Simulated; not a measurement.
Consider the following.

GaSb (zinc blende, F-43m), a = b = c = 6.1120 Å, α = β = γ = 90.00°; the cell used has 2 atoms.

This is the PBEsol-relaxed structure.

Question: All from plane-wave PAW PBEsol, unless another level is named. Give the electronic character.

Answer: no gap, with almost no states at the Fermi level (zero-gap or semimetallic).

Question: And the formation energy from the elements (no fitted shifts)?

Answer: -0.12 eV/atom.

Question: Next, the HSE06 gap on the PBEsol cell?

Answer: 0.85 eV (a hybrid on a coarse mesh can open a false gap in a semimetal).

Question: Predict the gap with spin–orbit coupling.

Answer: none (metallic).

Symmetry was held in the PBEsol relaxation; phonons on a q-mesh show no instability. The measured gap is 0.84 eV (E0, Γ; static lattice; as given in arXiv:2302.06325), which this level misses. The references are the lowest solids computed at this level, not always the standard phases. Scalar-relativistic: spin–orbit coupling is off unless named, which matters more the heavier the elements.

Potentials: the earlier of the program's two PAW sets. The files were generated under PBE; for other functionals the program regenerates the frozen cores, and for LDA and PBEsol the local potential too.
